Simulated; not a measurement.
**Question.** RuO2 (rutile, P4_2/mnm) is relaxed with plane-wave PAW PBE. What lattice parameters of the conventional cell result?

**Answer.** a = 4.523 Å, c = 3.120 Å.

**Question.** Give the free coordinates with the occupied sites.

**Answer.** In one choice of origin and axes:

| atom | site | symmetry | x | y | z |
|---|---|---|---|---|---|
| Ru | 2a | m.mm | 0.0000 | 0.0000 | 0.0000 |
| O | 4f | m.2m | 0.3057 | 0.3057 | 0.0000 |

**Question.** Is it a metal or does it have a gap at this level?

**Answer.** No gap at this level.

Measured, for comparison: a (Å) 4.497 [room temperature; as given in Zenji Hiroi, Progress in Solid State Chemistry (2015), arXiv:1503.02262] against 4.523; c (Å) 3.105 [room temperature; as given in Zenji Hiroi, Progress in Solid State Chemistry (2015), arXiv:1503.02262] against 3.120. The calculation is for a static lattice.

The PBE relaxation kept the symmetry of its start. The run is not spin-polarised. Spin–orbit coupling is left out wherever it is not named.

Potentials: the earlier of the program's two PAW sets.
